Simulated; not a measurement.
# AlH4+ (singlet): density functionals in def2-QZVPP

Aim: run AlH4+ (singlet) with a set of functionals in one basis and compare levels, spin and time.

Program: an electronic-structure code, Gaussian basis. Level of theory: def2-QZVPP, all electrons in the functionals, frozen cores in the correlation of double hybrids and RPA. These are calculated values, not measurements.

To be run: PBE, BLYP, r2SCAN, B97M-V, PBE0, B3LYP, wB97M-V, B2PLYP.

2 further runs of the same task are left out: 2 set aside as unsound or not needed.

## 1. The system

The geometry is a PBE0/def2-TZVP stationary point (not a proven minimum).

5 atoms, charge 1, spin multiplicity 1.

Atoms are counted from 1 here; the program's logs count them from 0.

Bond lengths: Al1–H4 1.552 Å, Al1–H5 1.552 Å, H2–H3 0.770 Å. Angles: H4–Al1–H5 164.0°.

No dispersion term is added; B97M-V, wB97M-V hold VV10 nonlocal correlation. B3LYP takes the VWN-RPA correlation.

## 2. PBE (restricted)

Contents of in.yaml:

```yaml
crystal:
  periodic: [false, false, false]
  atoms:
    - {symbol: Al, position_ang: [0.000000, 0.000000, -0.118619]}
    - {symbol: H, position_ang: [0.000000, -0.384792, 1.922431]}
    - {symbol: H, position_ang: [0.000000, 0.384794, 1.922430]}
    - {symbol: H, position_ang: [0.000000, 1.536935, -0.334772]}
    - {symbol: H, position_ang: [0.000000, -1.536935, -0.334770]}
basis:
  gaussian: {orbitals: "def2-QZVPP.json"}
total_charge: 1
hamiltonian: {xc: {name: PBE}}
output: {orbitals: {seedname: orbitals}}
```

Started as:

```bash
$ dft run in.yaml --threads 1 --pin off --events-out ev --progress --plain --max-ram 2393MiB
```

Log:

```text
Functional definition: PBE
  name "PBE"
  cite "Perdew, Burke & Ernzerhof, Phys. Rev. Lett. 77, 3865 (1996) doi:10.1103/PhysRevLett.77.3865"
  parent pbe
  parameter kappa = 0.804
  parameter beta = 0.06672455060314922
  exchange = pbe_x(kappa = kappa, mu = beta*pi^2/3)
  correlation = pbe_c(beta = beta)
610 factors; their error is unknown
mean field evaluation 1: about -6647.6836 eV, gradient 1.9e1 eV
mean field evaluation 2: about -6648.7231 eV, gradient 8.8e0 eV
mean field evaluation 4: about -6649.0477 eV, gradient 2.4e-1 eV
mean field evaluation 8: about -6649.0435 eV, gradient 2.1e-3 eV
mean field -6649.04348333 eV, -244.3478411288 hartree, gradient 6.2e-5 eV, S^2 0.000000; 0 other end points of the search recorded, 0 dependent functions left out
reference -6649.04352345 eV, -244.3478426033 hartree; 8, 8 occupied and 182, 182 virtual orbitals, 610 factors
Total energy: -6649.04352345 eV, -244.3478426033 hartree
```

Wall time 1.5 s (1 thread of Arm Neoverse V2, shared host).

## 3. BLYP (restricted)

in.yaml, as its differences from that of step 2:

```diff
@@ -11,3 +11,2 @@
 total_charge: 1
-hamiltonian: {xc: {name: PBE}}
-output: {orbitals: {seedname: orbitals}}
+hamiltonian: {xc: {name: BLYP}}
```

Launched as before.

Log:

```text
Functional definition: BLYP
  name "BLYP"
  cite "Becke, Phys. Rev. A 38, 3098 (1988) doi:10.1103/PhysRevA.38.3098"
  cite "Lee, Yang & Parr, Phys. Rev. B 37, 785 (1988) doi:10.1103/PhysRevB.37.785"
  parameter beta = 0.0042
  parameter a = 0.04918
  parameter b = 0.132
  parameter c = 0.2533
  parameter d = 0.349
  exchange = b88_x(beta = beta)
  correlation = lyp_c(a = a, b = b, c = c, d = d)
610 factors; their error is unknown
mean field evaluation 1: about -6651.5045 eV, gradient 2.0e1 eV
mean field evaluation 2: about -6652.6875 eV, gradient 1.0e1 eV
mean field evaluation 4: about -6653.1368 eV, gradient 2.6e-1 eV
mean field evaluation 8: about -6653.1326 eV, gradient 1.6e-3 eV
mean field -6653.13259013 eV, -244.4981130321 hartree, gradient 7.8e-6 eV, S^2 0.000000; 0 other end points of the search recorded, 0 dependent functions left out
reference -6653.13288340 eV, -244.4981238094 hartree; 8, 8 occupied and 182, 182 virtual orbitals, 610 factors
Total energy: -6653.13288340 eV, -244.4981238094 hartree
```

Wall time 1.8 s (1 thread of Arm Neoverse V2, shared host).

## 4. r2SCAN (restricted)

in.yaml, as its differences from that of step 3:

```diff
@@ -11,2 +11,2 @@
 total_charge: 1
-hamiltonian: {xc: {name: BLYP}}
+hamiltonian: {xc: {name: r2SCAN}}
```

Same command.

Log:

```text
Functional definition: r2SCAN
  name "r2SCAN"
  cite "Furness, Kaplan, Ning, Perdew & Sun, J. Phys. Chem. Lett. 11, 8208 (2020) doi:10.1021/acs.jpclett.0c02405"
  cite "Furness, Kaplan, Ning, Perdew & Sun, J. Phys. Chem. Lett. 11, 9248 (2020) doi:10.1021/acs.jpclett.0c03077"
  parent r2scan
  parameter k0 = 0.174
  parameter k1 = 0.065
  parameter a1 = 4.9479
  exchange = r2scan_x(k0 = k0, k1 = k1, a1 = a1)
  correlation = r2scan_c
610 factors; their error is unknown
mean field evaluation 1: about -6651.3538 eV, gradient 1.5e1 eV
mean field evaluation 2: about -6652.0817 eV, gradient 5.4e0 eV
mean field evaluation 4: about -6652.1967 eV, gradient 1.7e-1 eV
mean field evaluation 8: about -6652.1930 eV, gradient 7.9e-3 eV
mean field -6652.19304737 eV, -244.4635854725 hartree, gradient 1.5e-5 eV, S^2 0.000000; 0 other end points of the search recorded, 0 dependent functions left out
reference -6652.19305983 eV, -244.4635859302 hartree; 8, 8 occupied and 182, 182 virtual orbitals, 610 factors
Total energy: -6652.19305983 eV, -244.4635859302 hartree
```

Wall time 3 s (1 thread of Arm Neoverse V2, shared host).

## 5. B97M-V (restricted)

in.yaml, as its differences from that of step 4:

```diff
@@ -11,2 +11,2 @@
 total_charge: 1
-hamiltonian: {xc: {name: r2SCAN}}
+hamiltonian: {xc: {name: B97M-V}}
```

Same command.

Log:

```text
Functional definition: B97M-V
  name "B97M-V"
  cite "Mardirossian & Head-Gordon, J. Chem. Phys. 142, 074111 (2015) doi:10.1063/1.4907719"
  cite "Becke, J. Chem. Phys. 107, 8554 (1997) doi:10.1063/1.475007"
  cite "Vydrov & Van Voorhis, J. Chem. Phys. 133, 244103 (2010) doi:10.1063/1.3521275"
  # Of w^i u^j: cxij and so on, Table III.
  parameter cx00 = 1.000
  parameter cx01 = 1.308
  parameter cx02 = 1.901
  parameter cx10 = 0.416
  parameter cx11 = 3.070
  parameter css00 = 1.000
  parameter css02 = -1.855
  parameter css10 = -5.668
  parameter css32 = -20.497
  parameter css42 = -20.364
  parameter cos00 = 1.000
  parameter cos01 = 1.573
  parameter cos03 = -6.298
  parameter cos10 = 2.535
  parameter cos32 = -6.427
  parameter b = 6.0
  parameter c = 0.01
  gx(w, u) = cx00 + cx01*u + cx02*u^2 + (cx10 + cx11*u)*w
  gss(w, u) = css00 + css02*u^2 + css10*w + (css32*w^3 + css42*w^4)*u^2
  gos(w, u) = cos00 + cos01*u + cos03*u^3 + cos10*w + cos32*w^3*u^2
  exchange = spin_sum(e_x_unif_s*gx(b97_w, b97_u_x))
  correlation = spin_sum(e_c_pw_mod_same_spin*gss(b97_w, b97_u_same))
      + integral(e_c_pw_mod_opposite_spin*gos(b97_w_opposite, b97_u_opposite)) + vv10(b, c)
610 factors; their error is unknown
mean field evaluation 1: about -6650.6701 eV, gradient 2.0e1 eV
mean field evaluation 2: about -6651.4873 eV, gradient 6.6e0 eV
mean field evaluation 4: about -6651.6375 eV, gradient 3.3e-1 eV
mean field evaluation 8: about -6651.6344 eV, gradient 1.3e-2 eV
mean field evaluation 16: about -6651.6344 eV, gradient 4.1e-5 eV
mean field -6651.63444327 eV, -244.4430571504 hartree, gradient 4.1e-5 eV, S^2 0.000000; 0 other end points of the search recorded, 0 dependent functions left out
reference -6651.63449784 eV, -244.4430591559 hartree; 8, 8 occupied and 182, 182 virtual orbitals, 610 factors
Total energy: -6651.63449784 eV, -244.4430591559 hartree
```

Run time: 8 s. Hardware: 1 thread of Arm Neoverse V2, shared host.

## 6. PBE0 (restricted)

in.yaml, as its differences from that of step 5:

```diff
@@ -11,2 +11,3 @@
 total_charge: 1
-hamiltonian: {xc: {name: B97M-V}}
+hamiltonian: {xc: {name: PBE0}}
+output: {orbitals: {seedname: orbitals}}
```

Same command.

Log:

```text
Functional definition: PBE0
  name "PBE0"
  cite "Adamo & Barone, J. Chem. Phys. 110, 6158 (1999) doi:10.1063/1.478522"
  cite "Perdew, Burke & Ernzerhof, Phys. Rev. Lett. 77, 3865 (1996) doi:10.1103/PhysRevLett.77.3865"
  parent pbe
  parameter a = 0.25
  parameter kappa = 0.804
  parameter beta = 0.06672455060314922
  exchange = (1 - a)*pbe_x(kappa = kappa, mu = beta*pi^2/3) + a*exact_x
  correlation = pbe_c(beta = beta)
665 factors; their error is unknown
mean field evaluation 1: about -6649.2637 eV, gradient 1.2e1 eV
mean field evaluation 2: about -6649.7364 eV, gradient 2.9e0 eV
mean field evaluation 4: about -6649.7661 eV, gradient 1.2e-1 eV
mean field evaluation 8: about -6649.7712 eV, gradient 1.0e-2 eV
mean field -6649.77121177 eV, -244.3745846558 hartree, gradient 4.1e-5 eV, S^2 0.000000; 0 other end points of the search recorded, 0 dependent functions left out
reference -6649.77124143 eV, -244.3745857459 hartree; 8, 8 occupied and 182, 182 virtual orbitals, 665 factors
Total energy: -6649.77124143 eV, -244.3745857459 hartree
```

It took 1.9 s on 1 thread of Arm Neoverse V2, shared host; peak memory 0.25 GiB.

## 7. B3LYP (restricted)

in.yaml, as its differences from that of step 6:

```diff
@@ -11,3 +11,2 @@
 total_charge: 1
-hamiltonian: {xc: {name: PBE0}}
-output: {orbitals: {seedname: orbitals}}
+hamiltonian: {xc: {name: B3LYP}}
```

Launched as before.

Log:

```text
Functional definition: B3LYP
  name "B3LYP"
  cite "Stephens, Devlin, Chabalowski & Frisch, J. Phys. Chem. 98, 11623 (1994) doi:10.1021/j100096a001"
  cite "Becke, Phys. Rev. A 38, 3098 (1988) doi:10.1103/PhysRevA.38.3098"
  cite "Lee, Yang & Parr, Phys. Rev. B 37, 785 (1988) doi:10.1103/PhysRevB.37.785"
  cite "Vosko, Wilk & Nusair, Can. J. Phys. 58, 1200 (1980) doi:10.1139/p80-159"
  parameter a0 = 0.2
  parameter ax = 0.72
  parameter ac = 0.81
  exchange = (1 - a0 - ax)*slater_x + ax*b88_x + a0*exact_x
  correlation = (1 - ac)*vwn_rpa_c + ac*lyp_c
646 factors; their error is unknown
mean field evaluation 1: about -6653.2255 eV, gradient 1.5e1 eV
mean field evaluation 2: about -6653.9149 eV, gradient 4.3e0 eV
mean field evaluation 4: about -6653.9866 eV, gradient 1.3e-1 eV
mean field evaluation 8: about -6653.9897 eV, gradient 9.6e-3 eV
mean field -6653.98970052 eV, -244.5296112578 hartree, gradient 5.1e-5 eV, S^2 0.000000; 0 other end points of the search recorded, 0 dependent functions left out
reference -6653.98991927 eV, -244.5296192968 hartree; 8, 8 occupied and 182, 182 virtual orbitals, 646 factors
Total energy: -6653.98991927 eV, -244.5296192968 hartree
```

Run time: 2.3 s. Hardware: 1 thread of Arm Neoverse V2, shared host.

## 8. wB97M-V (restricted)

in.yaml, as its differences from that of step 7:

```diff
@@ -11,2 +11,3 @@
 total_charge: 1
-hamiltonian: {xc: {name: B3LYP}}
+hamiltonian: {xc: {name: wB97M-V}}
+output: {orbitals: {seedname: orbitals}}
```

Same command.

Log:

```text
Functional definition: wB97M-V
  name "wB97M-V"
  cite "Mardirossian & Head-Gordon, J. Chem. Phys. 144, 214110 (2016) doi:10.1063/1.4952647"
  cite "Becke, J. Chem. Phys. 107, 8554 (1997) doi:10.1063/1.475007"
  cite "Vydrov & Van Voorhis, J. Chem. Phys. 133, 244103 (2010) doi:10.1063/1.3521275"
  # Of w^i u^j: cxij and so on, Table III.
  parameter omega = 0.3/bohr
  parameter cx = 0.15
  parameter cx01 = 1.007
  parameter cx10 = 0.259
  parameter css00 = 0.443
  parameter css04 = -1.437
  parameter css10 = -4.535
  parameter css20 = -3.390
  parameter css43 = 4.278
  parameter cos00 = 1.000
  parameter cos10 = 1.358
  parameter cos20 = 2.924
  parameter cos21 = -8.812
  parameter cos60 = -1.390
  parameter cos61 = 9.142
  parameter b = 6.0
  parameter c = 0.01
  gx(w, u) = 1 - cx + cx01*u + cx10*w
  gss(w, u) = css00 + css04*u^4 + css10*w + css20*w^2 + css43*w^4*u^3
  gos(w, u) = cos00 + cos10*w + (cos20 + cos21*u)*w^2 + (cos60 + cos61*u)*w^6
  exchange = spin_sum(e_x_unif_sr(omega)*gx(b97_w, b97_u_x)) + cx*exact_x_sr(omega) + exact_x_lr(omega)
  correlation = spin_sum(e_c_pw_mod_same_spin*gss(b97_w, b97_u_same))
      + integral(e_c_pw_mod_opposite_spin*gos(b97_w_opposite, b97_u_opposite)) + vv10(b, c)
622 factors; their error is unknown
194 factors; integrals over basis functions are off by at most 1.9e-5 eV
mean field evaluation 1: about -6651.8525 eV, gradient 1.0e1 eV
mean field evaluation 2: about -6652.1619 eV, gradient 1.5e0 eV
mean field evaluation 4: about -6652.1739 eV, gradient 1.6e-1 eV
mean field evaluation 8: about -6652.1752 eV, gradient 8.9e-3 eV
mean field -6652.17515883 eV, -244.4629280809 hartree, gradient 3.7e-5 eV, S^2 0.000000; 0 other end points of the search recorded, 0 dependent functions left out
reference -6652.17521038 eV, -244.4629299752 hartree; 8, 8 occupied and 182, 182 virtual orbitals, 622 factors
Total energy: -6652.17521038 eV, -244.4629299752 hartree
```

It took 6 s on 1 thread of Arm Neoverse V2, shared host; peak memory 0.31 GiB.

## 9. B2PLYP (restricted)

in.yaml, as its differences from that of step 8:

```diff
@@ -11,3 +11,3 @@
 total_charge: 1
-hamiltonian: {xc: {name: wB97M-V}}
-output: {orbitals: {seedname: orbitals}}
+hamiltonian: {xc: {name: B2PLYP}}
+correlation: {electrons: outside_noble_gas}
```

Same command.

Log:

```text
Functional definition: B2PLYP
  name "B2PLYP"
  cite "Grimme, J. Chem. Phys. 124, 034108 (2006) doi:10.1063/1.2148954"
  cite "Becke, Phys. Rev. A 38, 3098 (1988) doi:10.1103/PhysRevA.38.3098"
  cite "Lee, Yang & Parr, Phys. Rev. B 37, 785 (1988) doi:10.1103/PhysRevB.37.785"
  parameter a = 0.53
  parameter c = 0.27
  exchange = (1 - a)*b88_x + a*exact_x
  correlation = (1 - c)*lyp_c + c*(mp2_os + mp2_ss)
1088 factors; integrals over basis functions are off by at most 1.4e-3 eV
mean field evaluation 1: about -6648.6710 eV, gradient 9.1e0 eV
mean field evaluation 2: about -6648.6707 eV, gradient 9.1e0 eV
mean field evaluation 4: about -6648.9333 eV, gradient 3.1e-1 eV
mean field evaluation 8: about -6648.9336 eV, gradient 8.2e-4 eV
mean field -6648.93355842 eV, -244.3438014628 hartree, gradient 2.4e-6 eV, S^2 0.000000; 0 other end points of the search recorded, 0 dependent functions left out
5 core orbitals not correlated: weight in the atoms' cores, before any rotation towards them, 1.000 or more for the frozen orbitals, at most 0.000 for the correlated occupied ones
reference -6648.93369574 eV, -244.3438065093 hartree; 3, 3 occupied and 182, 182 virtual orbitals, 1088 factors
second order -3.37746766 eV of doubles, -0.00000000 eV of singles
Total energy: -6649.84561201 eV, -244.3773188141 hartree
```

It took 4.3 s on 1 thread of Arm Neoverse V2, shared host; peak memory 0.32 GiB.

## 10. Side by side

```csv
functional,energy (eV),⟨S²⟩,time
PBE,-6649.0435,0.000,1.5 s
BLYP,-6653.1329,0.000,1.8 s
r2SCAN,-6652.1931,0.000,3 s
B97M-V,-6651.6345,0.000,8 s
PBE0,-6649.7712,0.000,1.9 s
B3LYP,-6653.9899,0.000,2.3 s
wB97M-V,-6652.1752,0.000,6 s
B2PLYP,-6649.8456,0.000,4.3 s
```

Orbital levels of the runs that wrote orbitals: PBE HOMO -14.43, LUMO -8.79 eV; PBE0 HOMO -15.71, LUMO -7.93 eV; wB97M-V HOMO -17.92, LUMO -6.20 eV.

## 11. Outcome

```
                quantity                  value
spread of total energies                 4.9 eV
       quickest, slowest  PBE 1.5 s, B97M-V 8 s
```

**Reading.** Total energies of different functionals can't be ranked; only differences within one functional count.
